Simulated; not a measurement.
### Question
Al (fcc (Cu type), Fm-3m) is relaxed with the unnamed program at the PBEsol level (PAW). What lattice parameters of the conventional cell result?

### Answer
a = 4.014 Å.

Measured, for comparison: a (Å) 4.018 [static lattice; 0 K; as given in Daniel Mejia-Rodriguez, S. B. Trickey, Physical review. B. (2018), arXiv:1807.09216] against 4.014. The calculation is for a static lattice.

The PBEsol relaxation kept the symmetry of its start.

Potentials: the earlier of the program's two PAW sets. The files were generated under PBE; for other functionals the program regenerates the frozen cores, and for LDA and PBEsol the local potential too.
